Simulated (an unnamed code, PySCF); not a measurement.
Enthalpy of formation at 298 K: 5 cases among organics with oxygen, in kcal/mol, species as SMILES. Conventions: dispersion terms only where a functional's name holds one; 6-311+G** with 5d; no spin-orbit coupling; non-relativistic; UHF or UKS for open shells. Ab initio and DFT rows: single points at B3LYP-D3(BJ) geometries (unnamed code), with unscaled harmonic terms from B3LYP/6-31G* at its own minima, enthalpies of formation by atomisation with measured atoms. The Hartree-Fock reference of c1ccoc1 is unstable towards a lower, spin-broken solution.

Measured values: Active Thermochemical Tables 1.112 (ions: stationary electron), as tabulated in the package chemicals; G2/97 table in ASE (Curtiss et al.); they hold spin-orbit and core effects, anharmonicity and other conformers. 

```tsv
species	atoms	measured	error of BP86/def2-SVP (PySCF)	error of HF/6-311+G** (unnamed code)	error of PBE/3-21G (unnamed code)	error of PBE/def2-SVP (unnamed code)	error of PBE0/6-311+G** (unnamed code)	error of PBE/def2-TZVPD (unnamed code)	error of r2SCAN-D4/def2-TZVPD (unnamed code + dftd4)
OC=O	5	-90.5	-27.3	175.2	8.2	-26.6	5.5	-20.0	-1.4
C1CO1	7	-12.6	-26.4	196.7	3.7	-22.8	2.1	-18.1	-1.6
c1occc1	9	-8.3	-47.5	292.8	-18.4	-50.6	-3.3	-36.1	-6.3
CCO [ethanol]	9	-56.1	-21.9	218.7	5.5	-12.5	6.3	-9.3	2.5
CC(C)=O	10	-51.6	-34.7	263.1	-9.0	-28.8	2.7	-19.9	-1.4
```

```csv
level,cases,mean signed error,mean absolute error,median absolute error,largest absolute error
BP86/def2-SVP (PySCF),5,-31.56,31.56,27.30,47.5
HF/6-311+G** (unnamed code),5,229.30,229.30,218.70,292.8
PBE/3-21G (unnamed code),5,-2.00,8.96,8.20,18.4
PBE/def2-SVP (unnamed code),5,-28.26,28.26,26.60,50.6
PBE0/6-311+G** (unnamed code),5,2.66,3.98,3.30,6.3
PBE/def2-TZVPD (unnamed code),5,-20.68,20.68,19.90,36.1
r2SCAN-D4/def2-TZVPD (unnamed code + dftd4),5,-1.64,2.64,1.60,6.3
```

BP86/def2-SVP lies above in 0 of 5 cases and within 2 kcal/mol in 0; mean signed error -31.56 kcal/mol, mean absolute 31.56 kcal/mol (26.85 over the 2 cases of up to 7 atoms, 34.70 over the larger). These figures hold for the species listed.

How the rows were picked: cases drawn at random among the computed members of the class that have a tabulated value. The batch they came from held 5 cases of this property in the class: 5 with a tabulated value, 0 with clean coupled cluster alone, 0 with neither, which enter no statistics. The levels are drawn from those run on every case listed, the commonest habits more often. No case is left out for the size of its miss. Left out are saddle points of the reference geometry, anions that the best level run finds unbound, excited spin states, species near biochemistry, cases with under five habitual levels, runs that failed or whose electronic state is in doubt, and table entries that another table contradicts.
